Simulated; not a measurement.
# Property card for SiC

SiC:
```
CELL_PARAMETERS angstrom
      3.07776     0.00000     0.00000
     -1.53888     2.66541     0.00000
      0.00000     0.00000    10.07751
ATOMIC_POSITIONS crystal
  Si 0.66667 0.33333 0.93784
  Si 0.33333 0.66667 0.43784
  Si 0.00000 0.00000 0.68789
  Si 0.00000 0.00000 0.18789
  C  0.66667 0.33333 0.74980
  C  0.33333 0.66667 0.24980
  C  0.00000 0.00000 0.50046
  C  0.00000 0.00000 0.00046
```

Space group P6_3mc (No. 186), 4H polytype; conventional cell a = b = 3.078 Å, c = 10.078 Å, α = β = 90.00°, γ = 120.00°.

Method: plane-wave PAW r²SCAN. The cell and atoms are relaxed at this level. Other levels are named where they apply.

Cell and energy:

```yaml
volume_per_atom: 10.33 Å³
density: 3.22 g/cm³
Formation energy from the elements (no fitted shifts): -0.30 eV/atom
```

Electronic structure:

```yaml
band_gap: 2.60 eV (indirect)
valence_band_maximum: at Γ
conduction_band_minimum: at M (3 equivalent valleys)
smallest_direct_gap_on_the_standard_path: 3.78 eV
electron_effective_mass: 0.28, 0.31, 0.54 mₑ (principal values)
Weight of the conduction-edge state by species (Voronoi cells): Si 58 %, C 42 %
Hole effective mass, band 1 of 2 at the edge: 3.3 along x, 1.6 along z (mₑ)
Hole effective mass, band 2 of 2 at the edge: 0.30 along x, 1.6 along z (mₑ)
Weight of the valence-edge state by species (Voronoi cells): C 80 %, Si 20 %
HSE06 gap on the r²SCAN cell: 3.14 eV
```

Mechanics:

```yaml
Bulk modulus (Birch–Murnaghan fit): 2280 kbar
Pressure derivative B′: 3.9
Elastic constants (relaxed ions, GPa): C11 = 526, C12 = 110, C13 = 51.2, C33 = 575, C44 = 172
mechanical_stability: stable (all eigenvalues of C positive)
hill_bulk_and_shear_moduli: 228 and 202 GPa
Young's modulus: 468 GPa
Poisson's ratio: 0.16
debye_temperature_from_the_elastic_constants: 1190 K
Piezoelectric stress constants (proper, relaxed ions, C/m²): e31 = e32 = 0.04, e33 = -0.11
```

Dielectric response:

```yaml
Electronic dielectric constant ε∞ (DFPT): 6.54 (xx = yy), 6.79 (zz)
Static dielectric constant ε0 (ions relaxed, cell fixed): 9.75 (xx = yy), 10.4 (zz)
Born charges (a third of the trace): Si +2.68 to +2.78, C -2.73 e
Largest static χ(2) component: 18 pm/V
```

Phonons:

```yaml
Highest zone-centre frequency (without LO–TO term): 929 cm^-1
zone_centre_stability: no imaginary mode at Γ
dynamical_stability_on_the_path: stable (no imaginary branch)
zero_point_energy: 112.0 meV/atom
Vibrational entropy at 300 K: 8.2 J/(K·mol of atoms)
```

Charges:

```yaml
bader_charges: Si +2.87 to +2.88, C -2.88 to -2.87 e
```

Measured values beside these (the calculation is for a static lattice, so differences also hold thermal and zero-point effects unless the basis says static lattice):

| quantity | measured | r²SCAN | basis and source |
|---|---|---|---|
| gap (eV) | 3.26 | 2.60; HSE06 3.14 | temperature not stated; as given in Daiki Deguchi, Kazunori Sato, Hiori Kino et al., Japanese Journal of Applied Physics (2016), arXiv:1512.06930 |

Symmetry was held in the r²SCAN relaxation. The references are the lowest solids computed at this level, not always the standard phases.

Potentials: the earlier of the program's two PAW sets. The files were generated under PBE; for other functionals the program regenerates the frozen cores, and for LDA and PBEsol the local potential too.
